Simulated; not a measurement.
We consider rock-salt SrS, described by r²SCAN (PAW).

Numerical settings: plane-wave cutoff 560 eV, 10×10×10 k mesh, Fermi–Dirac smearing 0.01 eV, scalar-relativistic PAW data made under PBE.

Equation-of-state points:

| V (Å³/atom) | E − E_lowest (meV/atom) | P (GPa) |
|---|---|---|
| 25.928 | 18.11 | 3.70 |
| 26.480 | 7.76 | 2.33 |
| 27.032 | 1.87 | 1.11 |
| 27.583 | 0.00 | 0.00 |
| 28.135 | 1.74 | -0.99 |
| 28.687 | 6.72 | -1.89 |
| 29.238 | 14.62 | -2.69 |

Task: Estimate the bulk modulus from the pressures at 27.032 and 28.135 Å³/atom, and compare it with a fit to all energies.

Result: B = −V dP/dV. Between V = 27.032 and 28.135 Å³/atom, dP/dV = (-0.99 − (1.11))/(28.135 − 27.032) = -1.90 GPa per Å³/atom; at the midpoint 27.584 Å³/atom this gives B ≈ 52.5 GPa. The third-order Birch–Murnaghan fit gives V0 = 27.584 Å³/atom, B0 = 52.3 GPa, B′ = 4.3, which lies within 1 % of that estimate.

Measured, for comparison: equilibrium volume per atom 27.32 Å³/atom (temperature not stated, not corrected to a static lattice; as tabulated in Roshan et al. (2021), arXiv:2110.13857). Computed (rounded) less measured: equilibrium volume per atom +1.0 %.
